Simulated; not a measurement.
# C₂H (doublet): correlated methods under varied settings at distance C1–C2 = 1.200 Å

Aim: run C₂H (doublet) at one geometry under a spread of methods and options, and see what each costs and gives.

Computed with an electronic-structure code, Gaussian basis. Level: the settings change from run to run.

31 further runs of the same task are left out: 5 for a known fault of the program, 22 that didn't finish, 4 set aside as unsound or not needed. Runs told in other sessions of the task aren't counted.

### 1 The system

The geometry derives from a PBE0/def2-TZVP stationary point (not a proven minimum). One bond is set to the value named and the two fragments are kept rigid.

3 atoms, charge 0, spin multiplicity 2.

Atoms are counted from 1 here; the program's logs count them from 0.

Bond lengths: C1–C2 1.200 Å, C1–H3 1.066 Å. Angles: C2–C1–H3 180.0°.

### 2 BCCD(T)/6-31G

Contents of in.yaml:

```yaml
crystal:
  periodic: [false, false, false]
  atoms:
    - {symbol: C, position_ang: [0.000000, 0.000000, 0.044733]}
    - {symbol: C, position_ang: [0.000000, 0.000000, -1.155483]}
    - {symbol: H, position_ang: [0.000000, 0.000000, 1.110750]}
basis:
  gaussian: {orbitals: 6-31G}
magnetization: {spin_polarized: true, initial_magnetization: 1}
hamiltonian: {xc: {name: PBE0}}
correlation: {method: bccd_t, electrons: outside_noble_gas}
output: {forces: true}
```

Run with:

```console
dft run in.yaml --threads 1 --pin off --events-out ev --progress --plain --max-ram 2393MiB
```

Output (excerpt; [...] marks lines left out):

```text
Functional definition: PBE0
  name "PBE0"
  cite "Adamo & Barone, J. Chem. Phys. 110, 6158 (1999) doi:10.1063/1.478522"
  cite "Perdew, Burke & Ernzerhof, Phys. Rev. Lett. 77, 3865 (1996) doi:10.1103/PhysRevLett.77.3865"
  parent pbe
[...]
286 factors; integrals over basis functions are off by at most 2.5e-4 eV
[...]
mean field -2081.36685634 eV, -76.4888211692 hartree, gradient 4.9e-6 eV, S^2 0.791238; 2 other end points of the search recorded, 0 dependent functions left out
2 core orbitals not correlated: weight in the atoms' cores, before any rotation towards them, 1.000 or more for the frozen orbitals, at most 0.000 for the correlated occupied ones
reference -2071.08659169 eV, -76.1110284118 hartree; 5, 4 occupied and 13, 14 virtual orbitals, 286 factors
second order -4.53637074 eV of doubles, -0.12113298 eV of singles
cycle   1  -4.58425322 eV  change    6.9e-2 eV  update   7.0e-2
[...]
cycle  15  -4.93346227 eV  change    7.4e-7 eV  update   2.8e-7
perturbative correction -0.16667138 eV, -0.0061250602 hartree
[...]
Total energy: -2076.18672535 eV, -76.2984548665 hartree
Atom 0 at     0.000000     0.000000     0.044733 Å, force     0.000000    -0.000000     3.719258 eV/Å
Atom 1 at     0.000000     0.000000    -1.155483 Å, force     0.000000    -0.000000    -4.016514 eV/Å
Atom 2 at     0.000000     0.000000     1.110750 Å, force     0.000000    -0.000000     0.297257 eV/Å
Dipole moment:    -0.000000     0.000000     0.142108 e Å
```

Run time: 1.4 s. Hardware: 1 thread of Arm Neoverse V1, shared host.

From the report: ⟨S²⟩ of the determinant 0.791 (pure doublet: 0.75); correlation -5.1001 eV; largest double amplitude 0.12.

### 3 BCCD(T) on UHF/aug-cc-pVDZ

Contents of in.yaml:

```yaml
crystal:
  periodic: [false, false, false]
  atoms:
    - {symbol: C, position_ang: [0.000000, 0.000000, 0.044733]}
    - {symbol: C, position_ang: [0.000000, 0.000000, -1.155483]}
    - {symbol: H, position_ang: [0.000000, 0.000000, 1.110750]}
basis:
  gaussian: {orbitals: aug-cc-pVDZ, point_charges: [{charge: 0.50, position_ang: [3.028, -0.777, -0.650]}]}
magnetization: {spin_polarized: true, initial_magnetization: 1}
correlation: {method: bccd_t, electrons: outside_noble_gas, diis_vectors: 2}
```

The command is unchanged.

Output (excerpt; [...] marks lines left out):

```text
Functional definition: HF
  name "HF"
  cite "Fock, Z. Phys. 61, 126 (1930) doi:10.1007/BF01340294"
  parent pbe
[...]
565 factors; integrals over basis functions are off by at most 1.1e-3 eV
[...]
mean field -2072.54176145 eV, -76.1645049139 hartree, gradient 1.4e-6 eV, S^2 1.082958; 3 other end points of the search recorded, 0 dependent functions left out
determinant -2072.54176145 eV, -76.1645049139 hartree, with singles and doubles -2078.97531513 eV, -76.4009336511 hartree
determinant -2072.05266659 eV, -76.1465310093 hartree, with singles and doubles -2078.41142509 eV, -76.3802110740 hartree
determinant -2072.02431497 eV, -76.1454891065 hartree, with singles and doubles -2078.26357116 eV, -76.3747775425 hartree
2 core orbitals not correlated: weight in the atoms' cores, before any rotation towards them, 1.000 or more for the frozen orbitals, at most 0.000 for the correlated occupied ones
reference -2072.54176145 eV, -76.1645049139 hartree; 5, 4 occupied and 48, 49 virtual orbitals, 565 factors
second order -5.52117091 eV of doubles, -0.00000000 eV of singles
cycle   1  -6.41627701 eV  change   -2.1e-1 eV  update   3.2e-2
[...]
cycle  30  -6.44193745 eV  change   -1.9e-6 eV  update   9.6e-6
perturbative correction -0.32559294 eV, -0.0119653198 hartree
Total energy: -2079.30929184 eV, -76.4132070686 hartree
```

It took 6 s on 1 thread of Arm Neoverse V1, shared host.

From the report: ⟨S²⟩ of the determinant 1.083 (pure doublet: 0.75); correlation -6.7675 eV; largest double amplitude 0.07.

### 4 CCSD(T)/STO-3G

Contents of in.yaml:

```yaml
crystal:
  periodic: [false, false, false]
  atoms:
    - {symbol: C, position_ang: [0.000000, 0.000000, 0.044733]}
    - {symbol: C, position_ang: [0.000000, 0.000000, -1.155483]}
    - {symbol: H, position_ang: [0.000000, 0.000000, 1.110750]}
basis:
  gaussian: {orbitals: STO-3G}
magnetization: {spin_polarized: true, initial_magnetization: 1}
hamiltonian: {xc: {name: PBE}}
correlation: {method: ccsd_t, electrons: outside_noble_gas}
```

Same command.

Output (excerpt; [...] marks lines left out):

```text
Functional definition: PBE
  name "PBE"
  cite "Perdew, Burke & Ernzerhof, Phys. Rev. Lett. 77, 3865 (1996) doi:10.1103/PhysRevLett.77.3865"
  parent pbe
[...]
144 factors; integrals over basis functions are off by at most 3.4e-5 eV
[...]
mean field -2055.44058507 eV, -75.5360482737 hartree, gradient 2.2e-6 eV, S^2 0.770173; 7 other end points of the search recorded, 0 dependent functions left out
2 core orbitals not correlated: weight in the atoms' cores, before any rotation towards them, 1.000 or more for the frozen orbitals, at most 0.000 for the correlated occupied ones
reference -2045.63191469 eV, -75.1755862858 hartree; 5, 4 occupied and 4, 5 virtual orbitals, 144 factors
second order -3.67492473 eV of doubles, -0.05649517 eV of singles
cycle   1  -3.85221755 eV  change   -1.2e-1 eV  update   5.7e-2
[...]
cycle  11  -4.24138390 eV  change    5.9e-6 eV  update   5.5e-6
perturbative correction -0.02545192 eV, -0.0009353409 hartree
Total energy: -2049.89875051 eV, -75.3323896101 hartree
```

It took 1.3 s on 1 thread of Arm Neoverse V1, shared host.

From the report: ⟨S²⟩ of the determinant 0.770 (pure doublet: 0.75); correlation -4.2668 eV; T1 0.013; largest double amplitude 0.15. The orbitals are Kohn-Sham ones, so correlation energy and T1 don't compare with those on Hartree-Fock orbitals.

### 5 MP2 on UHF/6-31G

Changes to in.yaml since step 4:

```diff
@@ -7,5 +7,4 @@
 basis:
-  gaussian: {orbitals: STO-3G}
+  gaussian: {orbitals: 6-31G, fitting: {mean_field: def2-universal-jkfit}}
 magnetization: {spin_polarized: true, initial_magnetization: 1}
-hamiltonian: {xc: {name: PBE}}
-correlation: {method: ccsd_t, electrons: outside_noble_gas}
+correlation: {method: mp2, electrons: all}
```

Same command.

Output:

```text
Functional definition: HF
  name "HF"
  cite "Fock, Z. Phys. 61, 126 (1930) doi:10.1007/BF01340294"
  parent pbe
  exchange = exact_x
  correlation = 0
168 factors; integrals over basis functions are off by at most 2.3e-2 eV
mean field evaluation 1: about -2069.6727 eV, gradient 1.1e1 eV
mean field evaluation 2: about -2070.7558 eV, gradient 5.6e0 eV
mean field evaluation 4: about -2071.1406 eV, gradient 1.7e0 eV
mean field evaluation 8: about -2071.5179 eV, gradient 1.8e-1 eV
mean field evaluation 16: about -2070.5700 eV, gradient 7.7e-3 eV
mean field evaluation 32: about -2070.6068 eV, gradient 6.9e-1 eV
mean field -2071.51936914 eV, -76.1269326897 hartree, gradient 2.6e-6 eV, S^2 1.203626; 7 other end points of the search recorded, 0 dependent functions left out
reference -2071.51936914 eV, -76.1269326897 hartree; 7, 6 occupied and 13, 14 virtual orbitals, 168 factors
second order -3.55647395 eV of doubles, -0.00000000 eV of singles
Total energy: -2075.07584309 eV, -76.2576306966 hartree
```

It took 0.18 s on 1 thread of Arm Neoverse V1, shared host.

From the report: ⟨S²⟩ of the determinant 1.204 (pure doublet: 0.75).

### 6 CCSDT(Q) on UHF/def2-SVP

Changes to in.yaml since step 5:

```diff
@@ -7,4 +7,5 @@
 basis:
-  gaussian: {orbitals: 6-31G, fitting: {mean_field: def2-universal-jkfit}}
+  gaussian: {orbitals: def2-SVP}
 magnetization: {spin_polarized: true, initial_magnetization: 1}
-correlation: {method: mp2, electrons: all}
+correlation: {method: ccsdt_q, electrons: valence}
+scf: {omitted_lower_state_checks: [cluster_reference]}
```

The command is unchanged.

Output (excerpt; [...] marks lines left out):

```text
Functional definition: HF
  name "HF"
  cite "Fock, Z. Phys. 61, 126 (1930) doi:10.1007/BF01340294"
  parent pbe
[...]
576 factors; integrals over basis functions are off by at most 1.3e-7 eV
[...]
mean field -2070.58408388 eV, -76.0925615902 hartree, gradient 1.8e-6 eV, S^2 1.121653; 5 other end points of the search recorded, 0 dependent functions left out
2 core orbitals not correlated: weight in the atoms' cores, before any rotation towards them, 1.000 or more for the frozen orbitals, at most 0.000 for the correlated occupied ones
reference -2070.58408388 eV, -76.0925615902 hartree; 5, 4 occupied and 26, 27 virtual orbitals, 576 factors
second order -5.32001611 eV of doubles, -0.00000000 eV of singles
cycle   1  -5.64692276 eV  change   -3.3e-1 eV  update   9.8e-2
[...]
cycle  17  -6.60338013 eV  change   -3.6e-7 eV  update   6.7e-7
perturbative correction -0.02559729 eV, -0.0009406832 hartree
Total energy: -2077.21306130 eV, -76.3361720173 hartree
Checks for a lower state left out: cluster_reference
```

It took 7 s on 1 thread of Arm Neoverse V1, shared host.

From the report: ⟨S²⟩ of the determinant 1.122 (pure doublet: 0.75); correlation -6.6290 eV; T1 0.066; largest double amplitude 0.12.

### 7 All runs side by side

Where basis and cores are those of an earlier FCI/6-31G run (-2076.2493 eV), and the records show the same count of frozen orbitals and kind of state, the miss against it is given; a blank cell means that this couldn't be shown.

```csv
level,correlated,functions,energy (eV),from FCI (meV),time
BCCD(T)/6-31G (on PBE0 orbitals),outside noble gas,20,-2076.1867,62.6,1.4 s
BCCD(T) on UHF/aug-cc-pVDZ (beside a point charge),outside noble gas,55,-2079.3093,,6 s
CCSD(T)/STO-3G (on PBE orbitals),outside noble gas,11,-2049.8988,,1.3 s
MP2 on UHF/6-31G,all,20,-2075.0758,,0.18 s
CCSDT(Q) on UHF/def2-SVP,valence,33,-2077.2131,,7 s
```

### 8 Results

| quantity | value |
| --- | --- |
| runs | 5 |
| quickest | MP2 on UHF/6-31G, 0.18 s |
| slowest | CCSDT(Q) on UHF/def2-SVP, 7 s |

**Reading.** Total energies in different bases, with other cores or another treatment of relativity can't be set against each other. CCSDT(Q) on UHF/def2-SVP took 39 times as long as MP2 on UHF/6-31G; the jobs differ in more than the method. Cores frozen from Kohn-Sham orbitals shift the total energy.
